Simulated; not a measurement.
According to plane-wave PAW PBE, Ti in the hcp (Mg type) structure (P6_3/mmc) relaxes to a = 2.939 Å, c = 4.648 Å. Ti has 12 nearest neighbours from 2.88 Å (anticuboctahedral).

Electronic character: metallic (no gap).

Measured, for comparison: V (Å³/atom) 17.50 [static lattice; 0 K; as given in K. Lejaeghere, V. Van Speybroeck, G. Van Oost et al., Critical reviews in solid state and materials sciences (2013), arXiv:1204.2733] against 17.39. The calculation is for a static lattice.

The PBE relaxation kept the symmetry of its start. The run is not spin-polarised. Axis ratios of metals converge slowly with the k-mesh, so a and c are less sure than the volume.

Potentials: the later of the program's two PAW sets.
